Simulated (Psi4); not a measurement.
# H2CO (formaldehyde): wB97M-V/def2-TZVP (sweep point 3)

Aim: the vertical ionisation energy of H2CO (formaldehyde) at wB97M-V/def2-TZVP (sweep point 3), from 2 runs. 

The calculation is run with Psi4 1.11.

4 further runs of the same task are left out: 4 set aside as unsound or not needed.

**Experimental background.**

Formaldehyde is a planar molecule in its electronic ground state, X̃ ¹A₁. The ground-state rotational constants from earlier work, based on microwave frequencies and combination differences, are A″ = 281970.572 ± 0.024 MHz, B″ = 38836.0455 ± 0.0013 MHz and C″ = 34002.2034 ± 0.0012 MHz, as quoted in [1]. A fit to the Doppler-limited ultraviolet 2₀¹4₀³ band of the vapour at 293 K and 50 Pa gives 281970.85 ± 0.27, 38836.53 ± 0.27 and 34002.67 ± 0.16 MHz [1]. The two sets differ by less than 0.5 MHz, though for C″ this is about three times the fit uncertainty; the earlier set is the more precise. All these constants include zero-point motion. Those of the equilibrium structure are higher, by roughly 1 % for A and less for B and C.

The near-ultraviolet absorption leads to the Ã ¹A₂ state, which is pyramidal at equilibrium. Laser absorption at 293 K places the origin of the 2₀¹4₀³ band at 30340.08 cm⁻¹ and that of the 2₀²4₀¹ band at 919120592 ± 48 MHz, where the uncertainty is that of the fit only and the absolute accuracy is about 600 MHz [1]. Both upper levels carry quanta of C=O stretching and out-of-plane bending, so neither origin is a vertical or a 0–0 excitation energy. The upper-state constants A′, B′ and C′ are 246402.8 ± 4.0, 33158.0 ± 1.9 and 30268.8 ± 2.3 MHz for the level 2¹4³, and 259111.6 ± 4.3, 32952.3 ± 3.3 and 29764.4 ± 3.9 MHz for 2²4¹ [1]. Data at the high-wavenumber end were excluded from the 2₀¹4₀³ fit because line positions there were strongly perturbed [1].

Dual-comb spectroscopy of the vapour, at a resolution of 50 GHz, identified individual rovibronic transitions at 873.8, 874.6 and 875.4 THz (each ± 0.1 THz) in the 4₀³ band, and at 884.5 ± 0.2, 885.3 ± 0.2 and 886.2 ± 0.1 THz in the 2₀¹4₀¹ band [2]. These are not band maxima.

Photoionization of the gas, made by pyrolysis of paraformaldehyde, gives an appearance energy of 10.88 ± 0.04 eV for H₂CO⁺, from a linear extrapolation at threshold [3]. The source finds it in excellent agreement with the literature ionization energy [3].

The vibrational frequencies come from molecules in cold solids. In an argon matrix at 11 K, formaldehyde from irradiated methanol ice has its C=O stretch at 1742.1 cm⁻¹ and its CH₂ scissoring mode at 1499.1 cm⁻¹ [5]. Formaldehyde ice at 15 K absorbs near 1727 cm⁻¹ and at 1499 and 1253 cm⁻¹ [4]; the last band is probably the CH₂ rock. Formaldehyde formed from OCS and hydrogen atoms on amorphous water ice at 10 K has bands at 1720 and 1500 cm⁻¹ [6]. The C=O stretch is thus 15 to 22 cm⁻¹ lower in the ices than in argon, presumably through stronger intermolecular interactions, while the scissoring mode hardly moves. For the C=O stretch, the argon value is the closest of these to the free molecule. Harmonic frequencies for both modes lie higher than the observed fundamentals, by roughly 30 cm⁻¹, because of anharmonicity.

Sources

[1] "Spectroscopy of formaldehyde in the 30140-30790cm^-1 range" (2008, arXiv:0804.0207)
[2] "Broadband near-ultraviolet dual comb spectroscopy" (2023, arXiv:2312.07038)
[3] "Experimental Characterization of the Isomer-Selective Generation of the Astrochemically Relevant Hydroxymethylene Radical Cation (HCOH•+/DCOH•+)" (2024, doi:10.1021/acs.jpclett.4c02374)
[4] "H-atom addition and abstraction reactions in mixed CO, H2CO and CH3OH ices: an extended view on complex organic molecule formation" (2016, arXiv:1606.01049)
[5] "VIZSLA -- Versatile Ice Zigzag Sublimation Setup for Laboratory Astrochemistry" (2021, arXiv:2107.00445)
[6] "Successive H-atom addition to solid OCS on compact amorphous solid water" (2021, arXiv:2109.02296)

This is context; the session makes no direct comparison.

## Step 1: The structure to begin with

H2CO: 4 atoms, total charge 0, spin state singlet. SMILES: `C=O`. Geometry: relaxed at PBE0-D4/def2-TZVP.

Bond lengths: C1–O2 1.195 Å, C1–H3 1.109 Å, C1–H4 1.109 Å. Angles: O2–C1–H3 122.0°, O2–C1–H4 122.0°, H3–C1–H4 116.0°.

## Step 2: The energy at wB97M-V/def2-TZVP (sweep point 3)

The input, run.py:

```python
import psi4

psi4.set_memory(1600000000)
psi4.set_num_threads(1)
psi4.core.set_output_file('run.log', False)

geom = psi4.geometry("""
C     -0.002800    -0.002200    -0.003300
O      0.692000     0.544400     0.801300
H     -0.544800     0.559700    -0.790500
H     -0.144300    -1.101900    -0.007500
units angstrom
symmetry c1
""")

psi4.set_options({
    'puream': True,
    'scf_type': 'pk',
    'dft_radial_points': 35,
    'dft_spherical_points': 110,
})

E = psi4.energy('wb97m-v/def2-TZVP')
print('E =', round(E, 9))
for k, v in sorted(psi4.core.scalar_variables().items()):
    print(f'{k:45s} {v:18.10f}')
```

Started as:

```bash
$ python run.py
```

run.log, cut to the lines that bear on the results:

```text
[...]
  Running in c1 symmetry.
[...]
  Nuclear repulsion =   31.458073186441517
[...]
  Multiplicity = 1
[...]
  Nalpha       = 8
  Nbeta        = 8
[...]
    Number of basis functions: 74
[...]
   @RKS iter   1:  -114.42271138009640   -5.41218e-01   6.36096e-03 DIIS/ADIIS
[...]
   @RKS iter   7:  -114.50763480368535   -1.92596e-07   9.15669e-07 DIIS
[...]
    Orbital Energies [Eh]
    ---------------------
    Doubly Occupied:
       1A    -19.351626     2A    -10.442360     3A     -1.197947
       4A     -0.752556     5A     -0.609811     6A     -0.567058
       7A     -0.513179     8A     -0.375946
[...]
  @RKS Final Energy:  -114.50763480368535
   => Energetics <=
    Nuclear Repulsion Energy =             31.4580731864415171
    One-Electron Energy =                -217.7657838430467052
    Two-Electron Energy =                  82.2192963997758710
    DFT Exchange-Correlation Energy =     -10.4857177178820322
    Empirical Dispersion Energy =           0.0000000000000000
    VV10 Nonlocal Energy =                  0.0664971710260062
    Total Energy =                       -114.5076348036853489
[...]
 Multipole Moments:
 ------------------------------------------------------------------------------------
     Multipole            Electronic (a.u.)      Nuclear  (a.u.)        Total (a.u.)
 ------------------------------------------------------------------------------------
 L = 1.  Multiply by 2.5417464519 to convert [e a0] to [Debye]
 Dipole X            :          0.7575615           -1.2903665           -0.5328050
 Dipole Y            :          0.5961022           -1.0152113           -0.4191091
 Dipole Z            :          0.8771869           -1.4941846           -0.6169978
 Magnitude           :                                                    0.9166351
[...]
```

Standard output:

```text
E = -114.507634804
CURRENT ENERGY                                   -114.5076348037
CURRENT REFERENCE ENERGY                         -114.5076348037
DD SOLVATION ENERGY                                 0.0000000000
DFT FUNCTIONAL TOTAL ENERGY                      -114.5076348037
DFT TOTAL ENERGY                                 -114.5076348037
DFT VV10 ENERGY                                     0.0664971710
DFT XC ENERGY                                     -10.4857177179
GRID ELECTRONS ALPHA                                8.0000157349
GRID ELECTRONS BETA                                 8.0000157349
GRID ELECTRONS TOTAL                               16.0000314697
NUCLEAR REPULSION ENERGY                           31.4580731864
ONE-ELECTRON ENERGY                              -217.7657838430
PCM POLARIZATION ENERGY                             0.0000000000
PE ENERGY                                           0.0000000000
SCF ITERATION ENERGY                             -114.5076348037
SCF ITERATIONS                                      7.0000000000
SCF TOTAL ENERGY                                 -114.5076348037
TWO-ELECTRON ENERGY                                82.2192963998
XC GRID RADIAL POINTS                              35.0000000000
XC GRID SPHERICAL POINTS                          110.0000000000
XC GRID TOTAL POINTS                            15171.0000000000
```

Wall time 14 s (1 thread of Intel Xeon 6975P-C (Granite Rapids), shared host); peak memory 0.36 GiB.

## Step 3: The doublet cation, same level

The input, run.py:

```python
import psi4

psi4.set_memory('1600 MB')
psi4.set_num_threads(1)
psi4.set_output_file('ch2o.out', False)

molecule = psi4.geometry("""
1 2
C     -0.002800    -0.002200    -0.003300
O      0.692000     0.544400     0.801300
H     -0.544800     0.559700    -0.790500
H     -0.144300    -1.101900    -0.007500
symmetry c1
""")

psi4.set_options({
    'basis': 'def2-TZVP',
    'reference': 'uks',
    'puream': True,
    'scf_type': 'pk',
    'dft_radial_points': 35,
    'dft_spherical_points': 110,
    'maxiter': 150,
})

e, wfn = psi4.energy("wb97m-v", return_wfn=True)
print(f'total energy {e:.8f} hartree = {e * 27.211386:.5f} eV')
for k, v in sorted(psi4.core.scalar_variables().items()):
    print(f'{k:45s} {v:18.10f}')
```

Started as:

```bash
$ python run.py
```

ch2o.out, cut to the lines that bear on the results:

```text
[...]
  Running in c1 symmetry.
[...]
  Nuclear repulsion =   31.458073186441517
[...]
  Multiplicity = 2
[...]
  Nalpha       = 8
  Nbeta        = 7
[...]
    Number of basis functions: 74
[...]
   @UKS iter   1:  -114.07620656805449   -1.94713e-01   2.93647e-03 DIIS/ADIIS
[...]
   @UKS iter  10:  -114.11006498291853   -6.86025e-08   5.21387e-07 DIIS
[...]
   @S^2 Observed:                7.584494087E-01
[...]
    Orbital Energies [Eh]
    ---------------------
    Alpha Occupied:
       1A    -19.808712     2A    -10.799434     3A     -1.616885
       4A     -1.108028     5A     -0.995884     6A     -0.955926
       7A     -0.901808     8A     -0.786772
    Alpha Virtual:
       9A     -0.294496    10A     -0.121193    11A     -0.081242
      12A     -0.061685    13A      0.022617    14A      0.023555
      15A      0.063587    16A      0.206096    17A      0.210463
      18A      0.220338    19A      0.249953    20A      0.303531
      21A      0.354627    22A      0.396076    23A      0.496565
      24A      0.573071    25A      0.601031    26A      0.724480
[...]
  @UKS Final Energy:  -114.11006498291853
   => Energetics <=
    Nuclear Repulsion Energy =             31.4580731864415171
    One-Electron Energy =                -211.7499088359827510
    Two-Electron Energy =                  76.4083915564998364
    DFT Exchange-Correlation Energy =     -10.2898928749864957
    Empirical Dispersion Energy =           0.0000000000000000
    VV10 Nonlocal Energy =                  0.0632719851093644
    Total Energy =                       -114.1100649829185301
[...]
 Multipole Moments:
 ------------------------------------------------------------------------------------
     Multipole            Electronic (a.u.)      Nuclear  (a.u.)        Total (a.u.)
 ------------------------------------------------------------------------------------
 L = 1.  Multiply by 2.5417464519 to convert [e a0] to [Debye]
 Dipole X            :          0.4912344           -1.2903665           -0.7991322
 Dipole Y            :          0.3864837           -1.0152113           -0.6287276
 Dipole Z            :          0.5688048           -1.4941846           -0.9253799
 Magnitude           :                                                    1.3748595
[...]
```

The script printed:

```text
total energy -114.11006498 hartree = -3105.09302 eV
CURRENT ENERGY                                   -114.1100649829
CURRENT REFERENCE ENERGY                         -114.1100649829
DD SOLVATION ENERGY                                 0.0000000000
DFT FUNCTIONAL TOTAL ENERGY                      -114.1100649829
DFT TOTAL ENERGY                                 -114.1100649829
DFT VV10 ENERGY                                     0.0632719851
DFT XC ENERGY                                     -10.2898928750
GRID ELECTRONS ALPHA                                7.9999916873
GRID ELECTRONS BETA                                 7.0000325647
GRID ELECTRONS TOTAL                               15.0000242520
NUCLEAR REPULSION ENERGY                           31.4580731864
ONE-ELECTRON ENERGY                              -211.7499088360
PCM POLARIZATION ENERGY                             0.0000000000
PE ENERGY                                           0.0000000000
SCF ITERATION ENERGY                             -114.1100649829
SCF ITERATIONS                                     10.0000000000
SCF TOTAL ENERGY                                 -114.1100649829
TWO-ELECTRON ENERGY                                76.4083915565
XC GRID RADIAL POINTS                              35.0000000000
XC GRID SPHERICAL POINTS                          110.0000000000
XC GRID TOTAL POINTS                            15171.0000000000
```

Run time: 19 s. Hardware: 1 thread of Intel Xeon 6975P-C (Granite Rapids), shared host; peak memory 0.36 GiB.

## Step 4: Outcome

Level: wB97M-V/def2-TZVP (sweep point 3).

| quantity | value |
| --- | --- |
| singlet H2CO: total energy | -114.50763 Eh |
| singlet H2CO: dipole moment | 2.33 D |
| singlet H2CO: HOMO energy | -10.23 eV |
| singlet H2CO: LUMO energy | 1.12 eV |
| singlet H2CO: HOMO–LUMO gap | 11.35 eV |
| doublet cation: total energy | -114.11006 Eh |
| doublet cation: HOMO energy (highest over α and β) | -21.41 eV |
| doublet cation: LUMO energy (lowest over α and β) | -11.40 eV |
| doublet cation: ⟨S²⟩ | 0.758 |
| vertical ionisation energy (to the doublet cation) | 10.818 eV |

**Reading.** The vertical ionisation energy comes to 10.82 eV (1044 kJ/mol). The negative HOMO energy of the first species, 10.23 eV, lies 0.59 eV below that difference.
